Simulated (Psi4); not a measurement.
**C5H6 (cyclopentadiene) at PBE0/6-31G(d) (spherical functions)**

Aim: the vertical singlet–triplet gap of C5H6 (cyclopentadiene) at PBE0/6-31G* (spherical functions), from 2 runs. 

The calculation is run with Psi4 1.11.

1 further run of the same task is left out (set aside as unsound or not needed).

**What was measured.**

From NIST CCCBDB, for the gas: dipole moment 0.42 D.

The results are compared with them further down.

## 1. The structure to begin with

The species is C5H6 (11 atoms), meant as a singlet with charge 0. SMILES: `C1=CCC=C1`. Geometry: relaxed at PBE0-D4/def2-TZVP.

Bond lengths: C1–C2 1.342 Å, C2–C3 1.493 Å, C3–C4 1.493 Å, C1–C5 1.460 Å, C4–C5 1.342 Å, C1–H6 1.082 Å, C2–H7 1.081 Å, C3–H8 1.098 Å, C3–H9 1.098 Å, C4–H10 1.081 Å, C5–H11 1.082 Å. Some angles: C1–C2–C3 109.1°, C2–C1–C5 109.2°, C2–C3–C4 103.4°, C3–C4–C5 109.1°, C1–C5–C4 109.2°, C1–C2–H7 126.8°, C3–C2–H7 124.1°, C2–C1–H6 126.1°, C5–C1–H6 124.7°, C2–C3–H8 112.0°.

## 2. Energy and gradient at PBE0/6-31G(d) (spherical functions)

Contents of c5h6.xyz:

```xyz
11
C5H6
C     -1.190900     0.435600    -0.253200
C     -0.728000     0.015400     0.934400
C      0.696000    -0.404800     0.781800
C      0.975900    -0.162000    -0.664000
C     -0.129400     0.325400    -1.248800
H     -2.189500     0.800700    -0.455900
H     -1.275300    -0.023600     1.866100
H      0.845500    -1.456900     1.058000
H      1.366100     0.173100     1.432000
H      1.927600    -0.357200    -1.138600
H     -0.232600     0.597500    -2.291400
```

Contents of run.py:

```python
import psi4

psi4.set_memory(1600000000)
psi4.set_num_threads(1)
psi4.core.set_output_file('c5h6.out', False)

with open('c5h6.xyz') as f:
    atoms = ''.join(f.readlines()[2:])
mol = psi4.geometry('0 1\n' + atoms + 'symmetry c1')

options = {'reference': 'rks', 'puream': True, 'e_convergence': 1e-09, 'd_convergence': 1e-08, 'scf_type': 'pk', 'dft_radial_points': 99, 'dft_spherical_points': 590}
psi4.set_options(options)

energy_value, wavefunction = psi4.gradient('pbe0/6-31G*', return_wfn=True)
psi4.oeprop(wavefunction, 'LOWDIN_CHARGES', 'QUADRUPOLE', 'MULLIKEN_CHARGES', title='PBE0')
print('gradient / Eh bohr^-1')
print(energy_value.np.round(6))
print(f'energy = {wavefunction.energy():.10f} Eh')
for k, v in sorted(psi4.core.scalar_variables().items()):
    print(f'{k:45s} {v:18.10f}')
```

On the command line:

```console
python run.py
```

c5h6.out:

```text
gradient() will perform analytic gradient computation.

   => Loading Basis Set <=

    Name: 6-31G*
    Role: ORBITAL
    Keyword: BASIS

         ---------------------------------------------------------
                                   SCF
                              RKS Reference
                        1 Threads,   1525 MiB Core
         ---------------------------------------------------------

  ==> Geometry <==

    Molecular point group: c1
    Full point group: C1

    Geometry (in Angstrom), charge = 0, multiplicity = 1:

       Center              X                  Y                   Z               Mass
    ------------   -----------------  -----------------  -----------------  -----------------
         C           -1.129253809088     0.401583055920    -0.178651203191    12.000000000000
         C           -0.666353809088    -0.018616944080     1.008948796809    12.000000000000
         C            0.757646190912    -0.438816944080     0.856348796809    12.000000000000
         C            1.037546190912    -0.196016944080    -0.589451203191    12.000000000000
         C           -0.067753809088     0.291383055920    -1.174251203191    12.000000000000
         H           -2.127853809088     0.766683055920    -0.381351203191     1.007825032230
         H           -1.213653809088    -0.057616944080     1.940648796809     1.007825032230
         H            0.907146190912    -1.490916944080     1.132548796809     1.007825032230
         H            1.427746190912     0.139083055920     1.506548796809     1.007825032230
         H            1.989246190912    -0.391216944080    -1.064051203191     1.007825032230
         H           -0.170953809088     0.563483055920    -2.216851203191     1.007825032230

  Running in c1 symmetry.

  Rotational constants: A =      0.28529  B =      0.27778  C =      0.14447 [cm^-1]
  Rotational constants: A =   8552.69297  B =   8327.53413  C =   4331.10422 [MHz]
  Nuclear repulsion =  157.413912324004343

  Charge       = 0
  Multiplicity = 1
  Electrons    = 36
  Nalpha       = 18
  Nbeta        = 18

  ==> Algorithm <==

  SCF Algorithm Type is PK.
  DIIS enabled.
  MOM disabled.
  Fractional occupation disabled.
  Guess Type is SAD.
  Energy threshold   = 1.00e-09
  Density threshold  = 1.00e-08
  Integral threshold = 1.00e-12

  ==> Primary Basis <==

  Basis Set: 6-31G*
    Blend: 6-31G*
    Number of shells: 42
    Number of basis functions: 82
    Number of Cartesian functions: 87
    Spherical Harmonics?: true
    Max angular momentum: 2

  ==> DFT Potential <==

   => LibXC <=

    Version 7.1.2

   => Composite Functional: PBE0 <=

    PBE0 Hyb-GGA Exchange-Correlation Functional

    Deriv               =              1
    GGA                 =           TRUE
    Meta                =          FALSE

    Exchange Hybrid     =           TRUE
    MP2 Hybrid          =          FALSE

   => Exchange Functionals <=

    0.7500   Perdew, Burke & Ernzerhof

   => Exact (HF) Exchange <=

    0.2500               HF

   => Correlation Functionals <=

    1.0000   Perdew, Burke & Ernzerhof

   => LibXC Density Thresholds  <==

    XC_HYB_GGA_XC_PBEH:  1.00E-15

   => Molecular Quadrature <=

    Radial Scheme          =       TREUTLER
    Pruning Scheme         =           NONE
    Nuclear Scheme         =       TREUTLER

    Blocking Scheme        =         OCTREE
    BS radius alpha        =              1
    Pruning alpha          =              1
    Radial Points          =             99
    Spherical Points       =            590
    Total Points           =         597326
    Total Blocks           =           4242
    Max Points             =            256
    Max Functions          =             82
    Weights Tolerance      =       1.00E-15

  ==> Integral Setup <==

  Using in-core PK algorithm.
   Calculation information:
      Number of atoms:                  11
      Number of AO shells:              42
      Number of primitives:             99
      Number of atomic orbitals:        87
      Number of basis functions:        82

      Integral cutoff                 1.00e-12
      Number of threads:                 1

  Performing in-core PK
  Using 11583812 doubles for integral storage.
  We computed 399230 shell quartets total.
  Whereas there are 408156 unique shell quartets.

  ==> DiskJK: Disk-Based J/K Matrices <==

    J tasked:                  Yes
    K tasked:                  Yes
    wK tasked:                  No
    Memory [MiB]:              344
    Schwarz Cutoff:          1E-12

  Cached 50.0% of DFT collocation blocks in 0.627 [GiB].

  Minimum eigenvalue in the overlap matrix is 1.6397721172E-03.
  Reciprocal condition number of the overlap matrix is 2.8547680590E-04.
    Using symmetric orthogonalization.

  ==> Pre-Iterations <==

  SCF Guess: Superposition of Atomic Densities via on-the-fly atomic UHF (no occupation information).

   -------------------------
    Irrep   Nso     Nmo
   -------------------------
     A         82      82
   -------------------------
    Total      82      82
   -------------------------

  ==> Iterations <==

                        Total Energy        Delta E     RMS |[F,P]|

   @RKS iter SAD:  -193.48926222009445   -1.93489e+02   0.00000e+00
   @RKS iter   1:  -193.58694092909744   -9.76787e-02   8.39034e-03 DIIS/ADIIS
   @RKS iter   2:  -193.53910388185969    4.78370e-02   9.39347e-03 DIIS/ADIIS
   @RKS iter   3:  -193.85927882967721   -3.20175e-01   5.08940e-04 DIIS/ADIIS
   @RKS iter   4:  -193.85963505677043   -3.56227e-04   3.60223e-04 DIIS/ADIIS
   @RKS iter   5:  -193.86003660189445   -4.01545e-04   1.31620e-04 DIIS/ADIIS
   @RKS iter   6:  -193.86009819775532   -6.15959e-05   1.53170e-05 DIIS
   @RKS iter   7:  -193.86009896833906   -7.70584e-07   2.86032e-06 DIIS
   @RKS iter   8:  -193.86009899768206   -2.93430e-08   1.65821e-07 DIIS
   @RKS iter   9:  -193.86009899783735   -1.55296e-10   3.11660e-08 DIIS
   @RKS iter  10:  -193.86009899784324   -5.88329e-12   6.33500e-09 DIIS
  Energy and wave function converged.

  ==> Post-Iterations <==

   Electrons on quadrature grid:
      Ntotal   =   35.9999998791 ; deviation = -1.209e-07

    Orbital Energies [Eh]
    ---------------------

    Doubly Occupied:

       1A    -10.226580     2A    -10.219472     3A    -10.219255
       4A    -10.218436     5A    -10.218375     6A     -0.879177
       7A     -0.720694     8A     -0.720437     9A     -0.562232
      10A     -0.540737    11A     -0.525282    12A     -0.445774
      13A     -0.402692    14A     -0.379942    15A     -0.365239
      16A     -0.364897    17A     -0.305870    18A     -0.221994

    Virtual:

      19A     -0.002616    20A      0.100199    21A      0.125826
      22A      0.159697    23A      0.184068    24A      0.189985
      25A      0.191717    26A      0.191746    27A      0.219500
      28A      0.251642    29A      0.351318    30A      0.367342
      31A      0.463150    32A      0.569087    33A      0.570283
      34A      0.602168    35A      0.609419    36A      0.621869
      37A      0.637651    38A      0.648540    39A      0.677384
      40A      0.687932    41A      0.710864    42A      0.753360
      43A      0.767207    44A      0.832365    45A      0.882213
      46A      0.882723    47A      0.887245    48A      0.912101
      49A      0.951223    50A      0.951484    51A      0.962170
      52A      1.066684    53A      1.172450    54A      1.191522
      55A      1.298525    56A      1.390537    57A      1.407136
      58A      1.469747    59A      1.477797    60A      1.497867
      61A      1.552228    62A      1.702799    63A      1.862630
      64A      1.902863    65A      1.957438    66A      2.014597
      67A      2.053030    68A      2.072763    69A      2.118181
      70A      2.191974    71A      2.272197    72A      2.297448
      73A      2.317796    74A      2.410337    75A      2.516430
      76A      2.527141    77A      2.614972    78A      2.661947
      79A      2.735725    80A      2.841131    81A      2.980693
      82A      3.029163

    Final Occupation by Irrep:
              A
    DOCC [    18 ]
    NA   [    18 ]
    NB   [    18 ]

  @RKS Final Energy:  -193.86009899784324

   => Energetics <=

    Nuclear Repulsion Energy =            157.4139123240043432
    One-Electron Energy =                -571.6518695392485370
    Two-Electron Energy =                 242.5154549812831419
    DFT Exchange-Correlation Energy =     -22.1375967638821827
    Empirical Dispersion Energy =           0.0000000000000000
    VV10 Nonlocal Energy =                  0.0000000000000000
    Total Energy =                       -193.8600989978432381

Computation Completed

Properties will be evaluated at   0.000000,   0.000000,   0.000000 [a0]

Properties computed using the SCF density matrix

 Multipole Moments:

 ------------------------------------------------------------------------------------
     Multipole            Electronic (a.u.)      Nuclear  (a.u.)        Total (a.u.)
 ------------------------------------------------------------------------------------

 L = 1.  Multiply by 2.5417464519 to convert [e a0] to [Debye]
 Dipole X            :         -0.6437194            0.7609226            0.1172032
 Dipole Y            :          0.3729325           -0.4410810           -0.0681484
 Dipole Z            :         -0.7275938            0.8601215            0.1325277
 Magnitude           :                                                    0.1895900

 ------------------------------------------------------------------------------------

	total time  =         19 seconds =       0.32 minutes

         ------------------------------------------------------------
                                   SCF GRAD
         ------------------------------------------------------------

  ==> Geometry <==

    Molecular point group: c1
    Full point group: C1

    Geometry (in Angstrom), charge = 0, multiplicity = 1:

       Center              X                  Y                   Z               Mass
    ------------   -----------------  -----------------  -----------------  -----------------
         C           -1.129253809088     0.401583055920    -0.178651203191    12.000000000000
         C           -0.666353809088    -0.018616944080     1.008948796809    12.000000000000
         C            0.757646190912    -0.438816944080     0.856348796809    12.000000000000
         C            1.037546190912    -0.196016944080    -0.589451203191    12.000000000000
         C           -0.067753809088     0.291383055920    -1.174251203191    12.000000000000
         H           -2.127853809088     0.766683055920    -0.381351203191     1.007825032230
         H           -1.213653809088    -0.057616944080     1.940648796809     1.007825032230
         H            0.907146190912    -1.490916944080     1.132548796809     1.007825032230
         H            1.427746190912     0.139083055920     1.506548796809     1.007825032230
         H            1.989246190912    -0.391216944080    -1.064051203191     1.007825032230
         H           -0.170953809088     0.563483055920    -2.216851203191     1.007825032230

  Nuclear repulsion =  157.413912324004343

  ==> Basis Set <==

  Basis Set: 6-31G*
    Blend: 6-31G*
    Number of shells: 42
    Number of basis functions: 82
    Number of Cartesian functions: 87
    Spherical Harmonics?: true
    Max angular momentum: 2

  ==> DirectJKGrad: Integral-Direct SCF Gradients <==

    Gradient:                    1
    J tasked:                  Yes
    K tasked:                  Yes
    wK tasked:                  No
    Integrals threads:           1
    Schwarz Cutoff:          1E-12

  ==> DFT Potential <==

   => LibXC <=

    Version 7.1.2

   => Composite Functional: PBE0 <=

    PBE0 Hyb-GGA Exchange-Correlation Functional

    Deriv               =              1
    GGA                 =           TRUE
    Meta                =          FALSE

    Exchange Hybrid     =           TRUE
    MP2 Hybrid          =          FALSE

   => Exchange Functionals <=

    0.7500   Perdew, Burke & Ernzerhof

   => Exact (HF) Exchange <=

    0.2500               HF

   => Correlation Functionals <=

    1.0000   Perdew, Burke & Ernzerhof

   => LibXC Density Thresholds  <==

    XC_HYB_GGA_XC_PBEH:  1.00E-15

   => Molecular Quadrature <=

    Radial Scheme          =       TREUTLER
    Pruning Scheme         =           NONE
    Nuclear Scheme         =       TREUTLER

    Blocking Scheme        =         OCTREE
    BS radius alpha        =              1
    Pruning alpha          =              1
    Radial Points          =             99
    Spherical Points       =            590
    Total Points           =         597326
    Total Blocks           =           4242
    Max Points             =            256
    Max Functions          =             82
    Weights Tolerance      =       1.00E-15

  -Total Gradient:
     Atom            X                  Y                   Z
    ------   -----------------  -----------------  -----------------
       1        0.002821881488    -0.001506167059     0.002503467011
       2        0.000550876725     0.000835957889    -0.004086581786
       3       -0.001358792852     0.000630367668    -0.001522115995
       4       -0.003988893484     0.001277877692     0.000161118561
       5        0.002180948780    -0.001375222892     0.003188189321
       6        0.001864069346    -0.000768059580     0.000657790809
       7        0.000873688692     0.000162284191    -0.001890115401
       8       -0.000314142271     0.001779382719    -0.000532225199
       9       -0.001164469260    -0.000870008239    -0.001139564454
      10       -0.001924050859     0.000442114406     0.000721396408
      11        0.000459309528    -0.000608807949     0.001939281575

	total time  =          5 seconds =       0.08 minutes

Properties will be evaluated at   0.000000,   0.000000,   0.000000 [a0]

Properties computed using the PBE0 density matrix

 Multipole Moments:

 ------------------------------------------------------------------------------------
     Multipole            Electronic (a.u.)      Nuclear  (a.u.)        Total (a.u.)
 ------------------------------------------------------------------------------------

 L = 1.  Multiply by 2.5417464519 to convert [e a0] to [Debye]
 Dipole X            :         -0.6437194            0.7609226            0.1172032
 Dipole Y            :          0.3729325           -0.4410810           -0.0681484
 Dipole Z            :         -0.7275938            0.8601215            0.1325277
 Magnitude           :                                                    0.1895900

 L = 2.  Multiply by 1.3450342976 to convert [e a0^2] to [Debye ang]
 Quadrupole XX       :       -138.8224333          118.1829205          -20.6395127
 Quadrupole XY       :         33.0682910          -34.1749015           -1.1066104
 Quadrupole XZ       :          8.2153198           -7.9487149            0.2666049
 Quadrupole YY       :        -45.3833370           22.0294682          -23.3538688
 Quadrupole YZ       :         23.6527508          -24.5460850           -0.8933342
 Quadrupole ZZ       :       -143.8348820          123.4438961          -20.3909860
 Traceless XX        :        -29.4755492           30.2974923            0.8219431
 Traceless YY        :         63.9635471          -65.8559601           -1.8924130
 Traceless ZZ        :        -34.4879979           35.5584678            1.0704699

 ------------------------------------------------------------------------------------
  Mulliken Charges: (a.u.)
   Center  Symbol    Alpha    Beta     Spin     Total
       1     C     3.07671  3.07671  0.00000 -0.15341
       2     C     3.08499  3.08499  0.00000 -0.16997
       3     C     3.20981  3.20981  0.00000 -0.41962
       4     C     3.08498  3.08498  0.00000 -0.16997
       5     C     3.07671  3.07671  0.00000 -0.15342
       6     H     0.41813  0.41813  0.00000  0.16373
       7     H     0.41687  0.41687  0.00000  0.16625
       8     H     0.39838  0.39838  0.00000  0.20324
       9     H     0.39841  0.39841  0.00000  0.20319
      10     H     0.41687  0.41687  0.00000  0.16625
      11     H     0.41813  0.41813  0.00000  0.16373

   Total alpha = 18.00000, Total beta = 18.00000, Total charge = -0.00000

  Lowdin Charges: (a.u.)
   Center  Symbol    Alpha    Beta     Spin     Total
       1     C     3.07677  3.07677  0.00000 -0.15354
       2     C     3.07872  3.07872  0.00000 -0.15745
       3     C     3.12680  3.12680  0.00000 -0.25361
       4     C     3.07873  3.07873  0.00000 -0.15746
       5     C     3.07677  3.07677  0.00000 -0.15353
       6     H     0.43127  0.43127  0.00000  0.13746
       7     H     0.43069  0.43069  0.00000  0.13861
       8     H     0.41914  0.41914  0.00000  0.16172
       9     H     0.41914  0.41914  0.00000  0.16171
      10     H     0.43069  0.43069  0.00000  0.13862
      11     H     0.43127  0.43127  0.00000  0.13746

  Total alpha = 18.00000, Total beta = 18.00000, Total charge = -0.00000
```

On the terminal:

```text
gradient / Eh bohr^-1
[[ 0.002822 -0.001506  0.002503]
 [ 0.000551  0.000836 -0.004087]
 [-0.001359  0.00063  -0.001522]
 [-0.003989  0.001278  0.000161]
 [ 0.002181 -0.001375  0.003188]
 [ 0.001864 -0.000768  0.000658]
 [ 0.000874  0.000162 -0.00189 ]
 [-0.000314  0.001779 -0.000532]
 [-0.001164 -0.00087  -0.00114 ]
 [-0.001924  0.000442  0.000721]
 [ 0.000459 -0.000609  0.001939]]
energy = -193.8600989978 Eh
CURRENT ENERGY                                   -193.8600989978
CURRENT REFERENCE ENERGY                         -193.8600989978
DD SOLVATION ENERGY                                 0.0000000000
DFT FUNCTIONAL TOTAL ENERGY                      -193.8600989978
DFT TOTAL ENERGY                                 -193.8600989978
DFT VV10 ENERGY                                     0.0000000000
DFT XC ENERGY                                     -22.1375967639
GRID ELECTRONS ALPHA                               17.9999999395
GRID ELECTRONS BETA                                17.9999999395
GRID ELECTRONS TOTAL                               35.9999998791
NUCLEAR REPULSION ENERGY                          157.4139123240
ONE-ELECTRON ENERGY                              -571.6518695392
PCM POLARIZATION ENERGY                             0.0000000000
PE ENERGY                                           0.0000000000
SCF ITERATION ENERGY                             -193.8600989978
SCF ITERATIONS                                     10.0000000000
SCF TOTAL ENERGY                                 -193.8600989978
TWO-ELECTRON ENERGY                               242.5154549813
XC GRID RADIAL POINTS                              99.0000000000
XC GRID SPHERICAL POINTS                          590.0000000000
XC GRID TOTAL POINTS                           597326.0000000000
```

Wall time 25 s (1 thread of Intel Xeon Platinum 8488C (Sapphire Rapids), shared host); peak memory 0.98 GiB.

(Part 1 of 2 ends here.)
